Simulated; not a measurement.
According to plane-wave PAW r²SCAN, MoSe2 in the hexagonal phase (P6_3/mmc; Mo on 2c, Se on 4f) relaxes to a = 3.320 Å, c = 13.643 Å. Mo has 6 nearest neighbours from 2.53 Å (trigonal prismatic); Se has 3 nearest neighbours from 2.53 Å (trigonal pyramidal). Against the elements it lies at -72 kJ/mol-atom, with no fitted shifts.

The Kohn–Sham gap is 1.19 eV (indirect). The valence maximum lies at Γ and the conduction minimum on the K–Γ line, 45 % of the way from K (6 equivalent valleys).

Measured, for comparison: gap (eV) 1.09 [bulk 2H; room temperature; as given in Carlos M. O. Bastos, Rafael Besse, Juarez L. F. Da Silva et al., Physical Review Materials (2019), arXiv:1903.08112] against 1.19 (no spin–orbit coupling); a (Å) 3.289 [room temperature; 300 K; as given in arXiv:1605.07067] against 3.320; c (Å) 12.927 [room temperature; 300 K; as given in arXiv:1605.07067] against 13.643. The calculation is for a static lattice.

The cell was relaxed with r²SCAN under the symmetry of its start. No spin polarisation was allowed. A crystal of weakly bound layers computed without a dispersion correction: the cell and the soft elastic constants depend strongly on that. The references are the lowest solids computed at this level, not always the standard phases. Scalar-relativistic: spin–orbit coupling is off unless named, which matters more the heavier the elements.

Potentials: the later of the program's two PAW sets.
